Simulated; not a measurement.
# AlH₄ (doublet): PBE, BLYP, r2SCAN, B97M-V, PBE0, B3LYP, wB97M-V, B2PLYP over vertical spin and charge gaps, def2-QZVPP, part 2 of 3

Gaussian basis; def2-QZVPP, all electrons in the functionals, frozen cores in the correlation of double hybrids and RPA.

### Step 14. B97M-V, charge 0, doublet

in.yaml

```yaml
crystal:
  periodic: [false, false, false]
  atoms:
    - {symbol: Al, position_ang: [-0.059867, 0.000147, -0.132768]}
    - {symbol: H, position_ang: [0.448722, 0.001802, 1.985772]}
    - {symbol: H, position_ang: [-0.317066, -0.008906, 1.956389]}
    - {symbol: H, position_ang: [0.733301, 1.383310, -0.188797]}
    - {symbol: H, position_ang: [0.737612, -1.380129, -0.199290]}
basis:
  gaussian: {orbitals: "def2-QZVPP.json"}
magnetization: {spin_polarized: true, initial_magnetization: 1}
hamiltonian: {xc: {name: B97M-V}}
```

Command:

```bash
$ dft run in.yaml --threads 1 --pin off --events-out ev --progress --plain --max-ram 2393MiB
```

The log of the run, shortened:

```text
Functional definition: B97M-V
  name "B97M-V"
  cite "Mardirossian & Head-Gordon, J. Chem. Phys. 142, 074111 (2015) doi:10.1063/1.4907719"
  cite "Becke, J. Chem. Phys. 107, 8554 (1997) doi:10.1063/1.475007"
  cite "Vydrov & Van Voorhis, J. Chem. Phys. 133, 244103 (2010) doi:10.1063/1.3521275"
  # Of w^i u^j: cxij and so on, Table III.
[...]
  gx(w, u) = cx00 + cx01*u + cx02*u^2 + (cx10 + cx11*u)*w
[...]
  gos(w, u) = cos00 + cos01*u + cos03*u^3 + cos10*w + cos32*w^3*u^2
[...]
      + integral(e_c_pw_mod_opposite_spin*gos(b97_w_opposite, b97_u_opposite)) + vv10(b, c)
610 factors; their error is unknown
[...]
mean field -6658.51644134 eV, -244.6959659146 hartree, gradient 7.9e-5 eV, S^2 0.751574; 0 other end points of the search recorded, 0 dependent functions left out
reference -6658.51652315 eV, -244.6959689211 hartree; 9, 8 occupied and 181, 182 virtual orbitals, 610 factors
Total energy: -6658.51652315 eV, -244.6959689211 hartree
```

It took 13 s on 1 thread of Arm Neoverse V1, shared host; peak memory 0.27 GiB.

From the report: ⟨S²⟩ of the determinant 0.752 (pure doublet: 0.75).

### Step 15. B97M-V, charge 0, quartet

Edit in.yaml of step 14 so:

```diff
@@ -10,3 +10,3 @@
   gaussian: {orbitals: "def2-QZVPP.json"}
-magnetization: {spin_polarized: true, initial_magnetization: 1}
+magnetization: {spin_polarized: true, initial_magnetization: 3}
 hamiltonian: {xc: {name: B97M-V}}
```

Launched as before.

The log of the run, shortened:

```text
Functional definition: B97M-V
  name "B97M-V"
  cite "Mardirossian & Head-Gordon, J. Chem. Phys. 142, 074111 (2015) doi:10.1063/1.4907719"
  cite "Becke, J. Chem. Phys. 107, 8554 (1997) doi:10.1063/1.475007"
  cite "Vydrov & Van Voorhis, J. Chem. Phys. 133, 244103 (2010) doi:10.1063/1.3521275"
  # Of w^i u^j: cxij and so on, Table III.
[...]
  gx(w, u) = cx00 + cx01*u + cx02*u^2 + (cx10 + cx11*u)*w
[...]
  gos(w, u) = cos00 + cos01*u + cos03*u^3 + cos10*w + cos32*w^3*u^2
[...]
      + integral(e_c_pw_mod_opposite_spin*gos(b97_w_opposite, b97_u_opposite)) + vv10(b, c)
610 factors; their error is unknown
[...]
mean field -6652.65584798 eV, -244.4805930813 hartree, gradient 5.6e-5 eV, S^2 3.755630; 1 other end points of the search recorded, 0 dependent functions left out
reference -6652.65593750 eV, -244.4805963709 hartree; 10, 7 occupied and 180, 183 virtual orbitals, 610 factors
Total energy: -6652.65593750 eV, -244.4805963709 hartree
```

It took 16 s on 1 thread of Arm Neoverse V1, shared host; peak memory 0.32 GiB.

From the report: ⟨S²⟩ of the determinant 3.756 (pure quartet: 3.75).

From charge 0, doublet: +135.1 kcal/mol.

### Step 16. B97M-V, charge 1, singlet

Edit in.yaml of step 15 so:

```diff
@@ -10,3 +10,3 @@
   gaussian: {orbitals: "def2-QZVPP.json"}
-magnetization: {spin_polarized: true, initial_magnetization: 3}
+total_charge: 1
 hamiltonian: {xc: {name: B97M-V}}
```

The command is unchanged.

The log of the run, shortened:

```text
Functional definition: B97M-V
  name "B97M-V"
  cite "Mardirossian & Head-Gordon, J. Chem. Phys. 142, 074111 (2015) doi:10.1063/1.4907719"
  cite "Becke, J. Chem. Phys. 107, 8554 (1997) doi:10.1063/1.475007"
  cite "Vydrov & Van Voorhis, J. Chem. Phys. 133, 244103 (2010) doi:10.1063/1.3521275"
  # Of w^i u^j: cxij and so on, Table III.
[...]
  gx(w, u) = cx00 + cx01*u + cx02*u^2 + (cx10 + cx11*u)*w
[...]
  gos(w, u) = cos00 + cos01*u + cos03*u^3 + cos10*w + cos32*w^3*u^2
[...]
      + integral(e_c_pw_mod_opposite_spin*gos(b97_w_opposite, b97_u_opposite)) + vv10(b, c)
610 factors; their error is unknown
[...]
mean field -6650.76751863 eV, -244.4111982576 hartree, gradient 3.5e-5 eV, S^2 0.000000; 0 other end points of the search recorded, 0 dependent functions left out
reference -6650.76757622 eV, -244.4112003739 hartree; 8, 8 occupied and 182, 182 virtual orbitals, 610 factors
Total energy: -6650.76757622 eV, -244.4112003739 hartree
```

Run time: 8.5 s. Hardware: 1 thread of Arm Neoverse V1, shared host.

From charge 0, doublet: +178.7 kcal/mol.

### Step 17. B97M-V, charge 1, triplet

Edit in.yaml of step 16 so:

```diff
@@ -11,2 +11,3 @@
 total_charge: 1
+magnetization: {spin_polarized: true, initial_magnetization: 2}
 hamiltonian: {xc: {name: B97M-V}}
```

Same command.

The log of the run, shortened:

```text
Functional definition: B97M-V
  name "B97M-V"
  cite "Mardirossian & Head-Gordon, J. Chem. Phys. 142, 074111 (2015) doi:10.1063/1.4907719"
  cite "Becke, J. Chem. Phys. 107, 8554 (1997) doi:10.1063/1.475007"
  cite "Vydrov & Van Voorhis, J. Chem. Phys. 133, 244103 (2010) doi:10.1063/1.3521275"
  # Of w^i u^j: cxij and so on, Table III.
[...]
  gx(w, u) = cx00 + cx01*u + cx02*u^2 + (cx10 + cx11*u)*w
[...]
  gos(w, u) = cos00 + cos01*u + cos03*u^3 + cos10*w + cos32*w^3*u^2
[...]
      + integral(e_c_pw_mod_opposite_spin*gos(b97_w_opposite, b97_u_opposite)) + vv10(b, c)
610 factors; their error is unknown
[...]
mean field -6647.53127034 eV, -244.2922683265 hartree, gradient 3.7e-5 eV, S^2 2.008607; 0 other end points of the search recorded, 0 dependent functions left out
reference -6647.53134129 eV, -244.2922709340 hartree; 9, 7 occupied and 181, 183 virtual orbitals, 610 factors
Total energy: -6647.53134129 eV, -244.2922709340 hartree
```

Wall time 13 s (1 thread of Arm Neoverse V1, shared host); peak memory 0.27 GiB.

From the report: ⟨S²⟩ of the determinant 2.009 (pure triplet: 2.00).

From charge 0, doublet: +253.3 kcal/mol.

### Step 18. PBE0, charge 0, doublet

Edit in.yaml of step 17 so:

```diff
@@ -10,4 +10,4 @@
   gaussian: {orbitals: "def2-QZVPP.json"}
-total_charge: 1
-magnetization: {spin_polarized: true, initial_magnetization: 2}
-hamiltonian: {xc: {name: B97M-V}}
+magnetization: {spin_polarized: true, initial_magnetization: 1}
+hamiltonian: {xc: {name: PBE0}}
+output: {orbitals: {seedname: orbitals}}
```

Launched as before.

The log of the run, shortened:

```text
Functional definition: PBE0
  name "PBE0"
  cite "Adamo & Barone, J. Chem. Phys. 110, 6158 (1999) doi:10.1063/1.478522"
  cite "Perdew, Burke & Ernzerhof, Phys. Rev. Lett. 77, 3865 (1996) doi:10.1103/PhysRevLett.77.3865"
  parent pbe
[...]
665 factors; their error is unknown
[...]
mean field -6656.66068886 eV, -244.6277682688 hartree, gradient 5.0e-5 eV, S^2 0.751800; 0 other end points of the search recorded, 0 dependent functions left out
reference -6656.66073177 eV, -244.6277698457 hartree; 9, 8 occupied and 181, 182 virtual orbitals, 665 factors
Total energy: -6656.66073177 eV, -244.6277698457 hartree
```

Wall time 4.8 s (1 thread of Arm Neoverse V1, shared host); peak memory 0.29 GiB.

From the report: ⟨S²⟩ of the determinant 0.752 (pure doublet: 0.75).

### Step 19. PBE0, charge 0, quartet

Edit in.yaml of step 18 so:

```diff
@@ -10,3 +10,3 @@
   gaussian: {orbitals: "def2-QZVPP.json"}
-magnetization: {spin_polarized: true, initial_magnetization: 1}
+magnetization: {spin_polarized: true, initial_magnetization: 3}
 hamiltonian: {xc: {name: PBE0}}
```

The command is unchanged.

The log of the run, shortened:

```text
Functional definition: PBE0
  name "PBE0"
  cite "Adamo & Barone, J. Chem. Phys. 110, 6158 (1999) doi:10.1063/1.478522"
  cite "Perdew, Burke & Ernzerhof, Phys. Rev. Lett. 77, 3865 (1996) doi:10.1103/PhysRevLett.77.3865"
  parent pbe
[...]
665 factors; their error is unknown
[...]
mean field -6651.13979558 eV, -244.4248791830 hartree, gradient 6.6e-5 eV, S^2 3.761833; 4 other end points of the search recorded, 0 dependent functions left out
reference -6651.13984553 eV, -244.4248810188 hartree; 10, 7 occupied and 180, 183 virtual orbitals, 665 factors
Total energy: -6651.13984553 eV, -244.4248810188 hartree
```

Wall time 7.5 s (1 thread of Arm Neoverse V1, shared host); peak memory 0.29 GiB.

From the report: ⟨S²⟩ of the determinant 3.762 (pure quartet: 3.75).

From charge 0, doublet: +127.3 kcal/mol.

### Step 20. PBE0, charge 1, singlet

Edit in.yaml of step 19 so:

```diff
@@ -10,3 +10,3 @@
   gaussian: {orbitals: "def2-QZVPP.json"}
-magnetization: {spin_polarized: true, initial_magnetization: 3}
+total_charge: 1
 hamiltonian: {xc: {name: PBE0}}
```

Launched as before.

The log of the run, shortened:

```text
Functional definition: PBE0
  name "PBE0"
  cite "Adamo & Barone, J. Chem. Phys. 110, 6158 (1999) doi:10.1063/1.478522"
  cite "Perdew, Burke & Ernzerhof, Phys. Rev. Lett. 77, 3865 (1996) doi:10.1103/PhysRevLett.77.3865"
  parent pbe
[...]
665 factors; their error is unknown
[...]
mean field -6648.90715373 eV, -244.3428311085 hartree, gradient 5.5e-5 eV, S^2 0.000000; 0 other end points of the search recorded, 0 dependent functions left out
reference -6648.90718421 eV, -244.3428322286 hartree; 8, 8 occupied and 182, 182 virtual orbitals, 665 factors
Total energy: -6648.90718421 eV, -244.3428322286 hartree
```

It took 2.4 s on 1 thread of Arm Neoverse V1, shared host; peak memory 0.25 GiB.

From charge 0, doublet: +178.8 kcal/mol.

### Step 21. PBE0, charge 1, triplet

Edit in.yaml of step 20 so:

```diff
@@ -11,2 +11,3 @@
 total_charge: 1
+magnetization: {spin_polarized: true, initial_magnetization: 2}
 hamiltonian: {xc: {name: PBE0}}
```

Same command.

The log of the run, shortened:

```text
Functional definition: PBE0
  name "PBE0"
  cite "Adamo & Barone, J. Chem. Phys. 110, 6158 (1999) doi:10.1063/1.478522"
  cite "Perdew, Burke & Ernzerhof, Phys. Rev. Lett. 77, 3865 (1996) doi:10.1103/PhysRevLett.77.3865"
  parent pbe
[...]
665 factors; their error is unknown
[...]
mean field -6645.92102138 eV, -244.2330927685 hartree, gradient 2.9e-5 eV, S^2 2.017831; 0 other end points of the search recorded, 0 dependent functions left out
reference -6645.92105637 eV, -244.2330940544 hartree; 9, 7 occupied and 181, 183 virtual orbitals, 665 factors
Total energy: -6645.92105637 eV, -244.2330940544 hartree
```

It took 4.5 s on 1 thread of Arm Neoverse V1, shared host; peak memory 0.29 GiB.

From the report: ⟨S²⟩ of the determinant 2.018 (pure triplet: 2.00).

From charge 0, doublet: +247.7 kcal/mol.

### Step 22. B3LYP, charge 0, doublet

Edit in.yaml of step 21 so:

```diff
@@ -10,5 +10,3 @@
   gaussian: {orbitals: "def2-QZVPP.json"}
-total_charge: 1
-magnetization: {spin_polarized: true, initial_magnetization: 2}
-hamiltonian: {xc: {name: PBE0}}
-output: {orbitals: {seedname: orbitals}}
+magnetization: {spin_polarized: true, initial_magnetization: 1}
+hamiltonian: {xc: {name: B3LYP}}
```

Same command.

The log of the run, shortened:

```text
Functional definition: B3LYP
  name "B3LYP"
  cite "Stephens, Devlin, Chabalowski & Frisch, J. Phys. Chem. 98, 11623 (1994) doi:10.1021/j100096a001"
  cite "Becke, Phys. Rev. A 38, 3098 (1988) doi:10.1103/PhysRevA.38.3098"
  cite "Lee, Yang & Parr, Phys. Rev. B 37, 785 (1988) doi:10.1103/PhysRevB.37.785"
  cite "Vosko, Wilk & Nusair, Can. J. Phys. 58, 1200 (1980) doi:10.1139/p80-159"
[...]
646 factors; their error is unknown
[...]
mean field -6660.87409315 eV, -244.7826080206 hartree, gradient 5.6e-5 eV, S^2 0.751496; 0 other end points of the search recorded, 0 dependent functions left out
reference -6660.87434219 eV, -244.7826171726 hartree; 9, 8 occupied and 181, 182 virtual orbitals, 646 factors
Total energy: -6660.87434219 eV, -244.7826171726 hartree
```

Run time: 4.6 s. Hardware: 1 thread of Arm Neoverse V1, shared host; peak memory 0.28 GiB.

From the report: ⟨S²⟩ of the determinant 0.751 (pure doublet: 0.75).

### Step 23. B3LYP, charge 0, quartet

Edit in.yaml of step 22 so:

```diff
@@ -10,3 +10,3 @@
   gaussian: {orbitals: "def2-QZVPP.json"}
-magnetization: {spin_polarized: true, initial_magnetization: 1}
+magnetization: {spin_polarized: true, initial_magnetization: 3}
 hamiltonian: {xc: {name: B3LYP}}
```

Launched as before.

The log of the run, shortened:

```text
Functional definition: B3LYP
  name "B3LYP"
  cite "Stephens, Devlin, Chabalowski & Frisch, J. Phys. Chem. 98, 11623 (1994) doi:10.1021/j100096a001"
  cite "Becke, Phys. Rev. A 38, 3098 (1988) doi:10.1103/PhysRevA.38.3098"
  cite "Lee, Yang & Parr, Phys. Rev. B 37, 785 (1988) doi:10.1103/PhysRevB.37.785"
  cite "Vosko, Wilk & Nusair, Can. J. Phys. 58, 1200 (1980) doi:10.1139/p80-159"
[...]
646 factors; their error is unknown
[...]
mean field -6655.18727467 eV, -244.5736212962 hartree, gradient 3.9e-5 eV, S^2 3.760172; 2 other end points of the search recorded, 0 dependent functions left out
reference -6655.18752616 eV, -244.5736305383 hartree; 10, 7 occupied and 180, 183 virtual orbitals, 646 factors
Total energy: -6655.18752616 eV, -244.5736305383 hartree
```

Run time: 6 s. Hardware: 1 thread of Arm Neoverse V1, shared host; peak memory 0.29 GiB.

From the report: ⟨S²⟩ of the determinant 3.760 (pure quartet: 3.75).

From charge 0, doublet: +131.1 kcal/mol.

### Step 24. B3LYP, charge 1, singlet

Edit in.yaml of step 23 so:

```diff
@@ -10,3 +10,3 @@
   gaussian: {orbitals: "def2-QZVPP.json"}
-magnetization: {spin_polarized: true, initial_magnetization: 3}
+total_charge: 1
 hamiltonian: {xc: {name: B3LYP}}
```

Same command.

The log of the run, shortened:

```text
Functional definition: B3LYP
  name "B3LYP"
  cite "Stephens, Devlin, Chabalowski & Frisch, J. Phys. Chem. 98, 11623 (1994) doi:10.1021/j100096a001"
  cite "Becke, Phys. Rev. A 38, 3098 (1988) doi:10.1103/PhysRevA.38.3098"
  cite "Lee, Yang & Parr, Phys. Rev. B 37, 785 (1988) doi:10.1103/PhysRevB.37.785"
  cite "Vosko, Wilk & Nusair, Can. J. Phys. 58, 1200 (1980) doi:10.1139/p80-159"
[...]
646 factors; their error is unknown
[...]
mean field -6653.12845788 eV, -244.4979611746 hartree, gradient 8.2e-6 eV, S^2 0.000000; 0 other end points of the search recorded, 0 dependent functions left out
reference -6653.12868063 eV, -244.4979693604 hartree; 8, 8 occupied and 182, 182 virtual orbitals, 646 factors
Total energy: -6653.12868063 eV, -244.4979693604 hartree
```

Wall time 2.9 s (1 thread of Arm Neoverse V1, shared host).

From charge 0, doublet: +178.6 kcal/mol.

### Step 25. B3LYP, charge 1, triplet

Edit in.yaml of step 24 so:

```diff
@@ -11,2 +11,3 @@
 total_charge: 1
+magnetization: {spin_polarized: true, initial_magnetization: 2}
 hamiltonian: {xc: {name: B3LYP}}
```

The command is unchanged.

The log of the run, shortened:

```text
Functional definition: B3LYP
  name "B3LYP"
  cite "Stephens, Devlin, Chabalowski & Frisch, J. Phys. Chem. 98, 11623 (1994) doi:10.1021/j100096a001"
  cite "Becke, Phys. Rev. A 38, 3098 (1988) doi:10.1103/PhysRevA.38.3098"
  cite "Lee, Yang & Parr, Phys. Rev. B 37, 785 (1988) doi:10.1103/PhysRevB.37.785"
  cite "Vosko, Wilk & Nusair, Can. J. Phys. 58, 1200 (1980) doi:10.1139/p80-159"
[...]
646 factors; their error is unknown
[...]
mean field -6650.08094128 eV, -244.3859670051 hartree, gradient 3.7e-5 eV, S^2 2.014210; 0 other end points of the search recorded, 0 dependent functions left out
reference -6650.08116647 eV, -244.3859752810 hartree; 9, 7 occupied and 181, 183 virtual orbitals, 646 factors
Total energy: -6650.08116647 eV, -244.3859752810 hartree
```

It took 5.5 s on 1 thread of Arm Neoverse V1, shared host; peak memory 0.29 GiB.

From the report: ⟨S²⟩ of the determinant 2.014 (pure triplet: 2.00).

From charge 0, doublet: +248.9 kcal/mol.

(Part 2 of 3 ends here.)
